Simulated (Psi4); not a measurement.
# CH6Si (SMILES C[SiH3]): r2SCAN/def2-TZVP

Aim: the energy change on altering one bond length of CH6Si at r2SCAN/def2-TZVP, from 2 runs. 

The calculation is run with Psi4 1.11.

4 further runs of the same task are left out: 4 that didn't finish.

**The experiment to reproduce.**

NIST CCCBDB quotes, for the gas: dipole moment 0.74 D.

The results are compared with them further down.

## 1. The structure to begin with

CH6Si has 8 atoms, charge 0, and is taken as a singlet. As SMILES, `C[SiH3]`. Geometry: relaxed at PBE0-D4/def2-TZVP.

Bond lengths: C1–Si2 1.871 Å, C1–H3 1.092 Å, C1–H4 1.092 Å, C1–H5 1.092 Å, Si2–H6 1.488 Å, Si2–H7 1.488 Å, Si2–H8 1.488 Å. Some angles: C1–Si2–H6 110.7°, C1–Si2–H7 110.7°, C1–Si2–H8 110.7°, Si2–C1–H3 110.8°, Si2–C1–H4 110.8°, Si2–C1–H5 110.8°, H6–Si2–H7 108.2°, H6–Si2–H8 108.2°, H7–Si2–H8 108.2°, H3–C1–H4 108.1°.

## 2. The energy at r2SCAN/def2-TZVP

The input, calc.inp:

```
memory 2.2 GB

molecule system {
  0 1
  C     -0.181500     0.239740    -0.940300
  Si     0.162420    -0.214550     0.841500
  H     -1.240470     0.112510    -1.175580
  H      0.395470    -0.391420    -1.619800
  H      0.086600     1.280720    -1.133860
  H     -0.624960     0.646220     1.765390
  H      1.605560    -0.040010     1.159870
  H     -0.203110    -1.633210     1.102780
  symmetry c1
  no_reorient
  no_com
}

set globals {
  basis                def2-TZVP
  puream               true
  e_convergence        1e-09
  d_convergence        1e-08
  scf_type             pk
  dft_radial_points    99
  dft_spherical_points 590
}

E, wfn = energy('r2scan', return_wfn=True)
oeprop(wfn, 'MULLIKEN_CHARGES', 'WIBERG_LOWDIN_INDICES', 'QUADRUPOLE', title='R2SCAN')
```

Started as:

```
psi4 calc.inp calc.out -n 1
```

calc.out, cut to the lines that bear on the results:

```text
[...]
  Running in c1 symmetry.
[...]
  Nuclear repulsion =   62.848655984179004
[...]
  Multiplicity = 1
[...]
  Nalpha       = 13
  Nbeta        = 13
[...]
    Number of basis functions: 104
[...]
   @RKS iter   1:  -330.85266130232577   -2.13712e-01   7.85677e-03 DIIS/ADIIS
[...]
   @RKS iter  11:  -331.17128551016992   -1.08002e-12   7.88126e-10 DIIS
[...]
    Orbital Energies [Eh]
    ---------------------
    Doubly Occupied:
       1A    -65.805810     2A    -10.023089     3A     -5.187113
       4A     -3.528133     5A     -3.528133     6A     -3.527555
       7A     -0.671840     8A     -0.484401     9A     -0.384587
      10A     -0.384586    11A     -0.306473    12A     -0.306473
      13A     -0.301655
[...]
  @RKS Final Energy:  -331.17128551016992
   => Energetics <=
    Nuclear Repulsion Energy =             62.8486559841790040
    One-Electron Energy =                -580.8515604906044700
    Two-Electron Energy =                 215.3605988440021406
    DFT Exchange-Correlation Energy =     -28.5289798477465908
    Empirical Dispersion Energy =           0.0000000000000000
    VV10 Nonlocal Energy =                  0.0000000000000000
    Total Energy =                       -331.1712855101699233
[...]
 Multipole Moments:
 ------------------------------------------------------------------------------------
     Multipole            Electronic (a.u.)      Nuclear  (a.u.)        Total (a.u.)
 ------------------------------------------------------------------------------------
 L = 1.  Multiply by 2.5417464519 to convert [e a0] to [Debye]
 Dipole X            :         -2.3378502            2.2751736           -0.0626766
 Dipole Y            :          3.0882993           -3.0055149            0.0827844
 Dipole Z            :        -12.1128063           11.7881116           -0.3246947
 Magnitude           :                                                    0.3408933
 L = 2.  Multiply by 1.3450342976 to convert [e a0^2] to [Debye ang]
 Quadrupole XX       :        -35.9626721           18.8526889          -17.1099832
 Quadrupole XY       :          3.8397763           -3.8166342            0.0231420
[...]
  Mulliken Charges: (a.u.)
   Center  Symbol    Alpha    Beta     Spin     Total
       1     C     3.23661  3.23661  0.00000 -0.47321
       2    SI     6.88171  6.88171  0.00000  0.23657
       3     H     0.43634  0.43634  0.00000  0.12731
       4     H     0.43635  0.43635  0.00000  0.12731
       5     H     0.43635  0.43635  0.00000  0.12731
       6     H     0.52422  0.52422  0.00000 -0.04844
       7     H     0.52422  0.52422  0.00000 -0.04843
       8     H     0.52421  0.52421  0.00000 -0.04842
   Total alpha = 13.00000, Total beta = 13.00000, Total charge =  0.00000
[...]
```

It took 30 s on 1 thread of Intel Xeon 6975P-C (Granite Rapids), shared host; peak memory 1.1 GiB.

## 3. The distorted shape

The input, run.py:

```python
import numpy as np
from ase.calculators.psi4 import Psi4
from ase import Atoms

a = Atoms(['C', 'Si', 'H', 'H', 'H', 'H', 'H', 'H'], positions=[
    [-0.456629, 0.603163, -2.365704],
    [0.162420, -0.214550, 0.841500],
    [-1.515599, 0.475933, -2.600984],
    [0.120341, -0.027997, -3.045204],
    [-0.188529, 1.644143, -2.559264],
    [-0.624960, 0.646220, 1.765390],
    [1.605560, -0.040010, 1.159870],
    [-0.203110, -1.633210, 1.102780],
])
calc = Psi4(atoms=a, method='r2scan', basis='def2-TZVP', memory='2200MB', num_threads=1, charge=0, multiplicity=1, label='psi4-calc')
calc.psi4.set_options({'puream': True, 'e_convergence': 1e-09, 'd_convergence': 1e-08, 'scf_type': 'pk', 'dft_radial_points': 99, 'dft_spherical_points': 590})
a.calc = calc

print(f'energy: {a.get_potential_energy():.6f} eV')
```

Started as:

```
python run.py
```

psi4-calc.dat, cut to the lines that bear on the results:

```text
[...]
  Running in c1 symmetry.
[...]
  Nuclear repulsion =   47.463556440620991
[...]
  Multiplicity = 1
[...]
  Nalpha       = 13
  Nbeta        = 13
[...]
    Number of basis functions: 104
[...]
   @RKS iter   1:  -330.48099390435442   -2.51944e-01   8.93216e-03 ADIIS/DIIS
[...]
   @RKS iter  13:  -331.02658427132604   -2.27374e-13   7.97409e-10 DIIS
[...]
    Orbital Energies [Eh]
    ---------------------
    Doubly Occupied:
       1A    -65.851326     2A    -10.052578     3A     -5.228257
       4A     -3.571732     5A     -3.567930     6A     -3.567930
       7A     -0.637741     8A     -0.506470     9A     -0.360711
      10A     -0.360709    11A     -0.334444    12A     -0.334444
      13A     -0.214554
[...]
  @RKS Final Energy:  -331.02658427132604
   => Energetics <=
    Nuclear Repulsion Energy =             47.4635564406209909
    One-Electron Energy =                -549.6204676091107331
    Two-Electron Energy =                 199.4612564913791459
    DFT Exchange-Correlation Energy =     -28.3309295942154442
    Empirical Dispersion Energy =           0.0000000000000000
    VV10 Nonlocal Energy =                  0.0000000000000000
    Total Energy =                       -331.0265842713260440
[...]
 Multipole Moments:
 ------------------------------------------------------------------------------------
     Multipole            Electronic (a.u.)      Nuclear  (a.u.)        Total (a.u.)
 ------------------------------------------------------------------------------------
 L = 1.  Multiply by 2.5417464519 to convert [e a0] to [Debye]
 Dipole X            :          0.5584570           -0.5378603            0.0205968
 Dipole Y            :         -0.7377284            0.7105228           -0.0272056
 Dipole Z            :          2.8934786           -2.7867843            0.1066943
 Magnitude           :                                                    0.1120181
[...]
```

The script printed:

```text
energy: -9007.692169 eV
```

Wall time 30 s (1 thread of Intel Xeon 6975P-C (Granite Rapids), shared host); peak memory 1.1 GiB.

## 4. What came out

At r2SCAN/def2-TZVP:

| quantity | value |
| --- | --- |
| first shape: total energy | -331.17129 Eh |
| first shape: dipole moment | 0.87 D |
| first shape: HOMO energy | -8.21 eV |
| first shape: LUMO energy | 0.50 eV |
| first shape: HOMO–LUMO gap | 8.71 eV |
| distorted shape: total energy | -331.02658 Eh |
| distorted shape: dipole moment | 0.28 D |
| distorted shape: HOMO energy | -5.84 eV |
| distorted shape: LUMO energy | -3.72 eV |
| distorted shape: HOMO–LUMO gap | 2.12 eV |
| energy change with the C1–Si2 bond stretched from 1.871 to 3.367 Å | 3.938 eV |

What this shows: One bond (distorted shape) is far stretched, which a spin-restricted single reference describes badly; a broken-symmetry solution may lie lower. With the C1–Si2 bond stretched from 1.871 to 3.367 Å the energy rises by 3.94 eV (91 kcal/mol). The first shape isn't relaxed at this level, so the change isn't measured from a minimum. A restricted reference can't describe the breaking bond well at this length. Mulliken charges (first shape) run from -0.47 on C1 to +0.24 on Si2. The measured dipole moment is 0.74 D (NIST CCCBDB); the computed value is 0.13 D (17 %) too high.
